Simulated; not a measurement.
Cr: computed property card

Cr:
```cif
data_Cr2
_chemical_formula_sum 'Cr2'
_space_group_name_H-M_alt 'P 1'
_space_group_IT_number 1
_cell_length_a 2.96166
_cell_length_b 2.96166
_cell_length_c 2.96166
_cell_angle_alpha 90.000
_cell_angle_beta 90.000
_cell_angle_gamma 90.000
loop_
_space_group_symop_operation_xyz
  'x, y, z'
loop_
_atom_site_label
_atom_site_type_symbol
_atom_site_fract_x
_atom_site_fract_y
_atom_site_fract_z
_atom_site_occupancy
Cr1 Cr 0.00000 0.00000 0.00000 1
Cr2 Cr 0.50000 0.50000 0.50000 1
```
The run is spin-polarised; directions of the spins, atom by atom: ↑ ↓.

Space group Im-3m (No. 229), bcc (W type); conventional cell a = b = c = 2.9617 Å, α = β = γ = 90.00°.

Method: r²SCAN (plane waves, PAW). The cell and atoms are relaxed at this level. Other levels are named where they apply.

**Cell and energy**

Volume per atom: 12.99 Å³
Density: 6.65 g/cm³

**Electronic structure**

* **Electronic character**: metallic (no gap)
* **Density of states at the Fermi level**: 0.10 states/eV per atom (mean over ±0.08 eV)

**Magnetism**

* **Magnetic order**: antiferromagnetic
* **Net moment**: 0.00 μB per atom

**Mechanics**

Bulk modulus (Birch–Murnaghan fit): 1080 kbar
Pressure derivative B′: 4.9
Mechanical stability: stable (all eigenvalues of C positive)
Hill bulk and shear moduli: 104 and 120 GPa
Young's modulus: 260 GPa
Poisson's ratio: 0.08
Debye temperature from the elastic constants: 588 K

Measured values beside these (the calculation is for a static lattice, so differences also hold thermal and zero-point effects unless the basis says static lattice):

| quantity | measured | r²SCAN | basis and source |
|---|---|---|---|
| a (Å) | 2.877 | 2.962 | static lattice; 0 K; corrected for temperature and zero-point phonon effects; as given in H. Levämäki, M. P. J. Punkkinen, K. Kokko et al., Physical Review B (2014), arXiv:1402.3671 |
| B₀ (GPa) | 194 | 108 | static lattice; 0 K; corrected for temperature and zero-point phonon effects; sources disagree; as given in H. Levämäki, M. P. J. Punkkinen, K. Kokko et al., Physical Review B (2014), arXiv:1402.3671 |

Symmetry was held in the r²SCAN relaxation, as lowered by the spin order. The final state is antiferromagnetic, chosen from 3 collinear starts compared on coarse meshes (ties went to the first, and starts can fall back to one state), not a proven ground state. Textbook magnetic order: a spin-density-wave antiferromagnet. Other orbital occupations within this spin state were not tried. For itinerant 3d metals, meta-GGAs of the SCAN family and hybrids are commonly reported to give too large moments. As this level gives no gap, shear constants depend on the k-mesh and smearing (Fermi–Dirac, 0.1 eV here). Point labels and valley counts follow the cell and symmetry of the run, lower than the named group.

Potentials: the earlier of the program's two PAW sets. The files were generated under PBE; for other functionals the program regenerates the frozen cores, and for LDA and PBEsol the local potential too.
